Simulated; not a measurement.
**CdF2, first-principles data**

CdF2:
```cif
data_Cd4F8
_chemical_formula_sum 'Cd4 F8'
_space_group_name_H-M_alt 'Fm-3m'
_space_group_IT_number 225
_space_group_name_Hall '-F 4 2 3'
_cell_length_a 5.41764
_cell_length_b 5.41764
_cell_length_c 5.41764
_cell_angle_alpha 90.000
_cell_angle_beta 90.000
_cell_angle_gamma 90.000
loop_
_atom_site_label
_atom_site_type_symbol
_atom_site_symmetry_multiplicity
_atom_site_Wyckoff_symbol
_atom_site_fract_x
_atom_site_fract_y
_atom_site_fract_z
_atom_site_occupancy
Cd1 Cd 4 a 0.00000 0.00000 0.00000 1
F1 F 8 c 0.25000 0.25000 0.25000 1
```
(The calculation used a cell of 3 atoms; values per cell refer to that cell.)

Space group Fm-3m (No. 225), fluorite; conventional cell a = b = c = 5.4176 Å, α = β = γ = 90.00°.

Method: plane-wave PAW HSE06. Geometry: relaxed at this level of theory. Other levels are named where they apply.

**Cell and energy**

| Item | Result |
|---|---|
| Volume per atom | 13.25 Å³ |
| Density | 6.28 g/cm³ |

**Electronic structure**

| Quantity | Value |
|---|---|
| Band gap | 5.14 eV (indirect) |
| Valence-band maximum | at W |
| Conduction-band minimum | at Γ |
| Smallest direct gap on the standard path | 5.75 eV |
| Gap with spin–orbit coupling | 5.14 eV (at the special points and the edges found without it) |

**Mechanics**

| Quantity | Value |
|---|---|
| Bulk modulus (Birch–Murnaghan fit) | 103 GPa |
| Pressure derivative B′ | 4.8 |

**Charges**

| Item | Result |
|---|---|
| Bader charges | Cd +1.56, F -0.78 e |

Measured values beside these (the calculation is for a static lattice, so differences also hold thermal and zero-point effects unless the basis says static lattice):

| quantity | measured | HSE06 | basis and source |
|---|---|---|---|
| gap (eV) | 7.80 | 5.14 (5.14 with spin–orbit coupling) | indirect W–Γ; temperature not stated; as given in Giancarlo Cappellini, Jürgen Furthmüller, Emiliano Cadelano et al., Physical Review B (2013), arXiv:1302.2571 |

Symmetry was held in the HSE06 relaxation. The hybrid was solved on a coarse mesh, the path and, where they were found, the r²SCAN edge points; its band edges are the extreme levels among these. Scalar-relativistic: spin–orbit coupling is off unless named, which matters more the heavier the elements.

Potentials: the later of the program's two PAW sets.
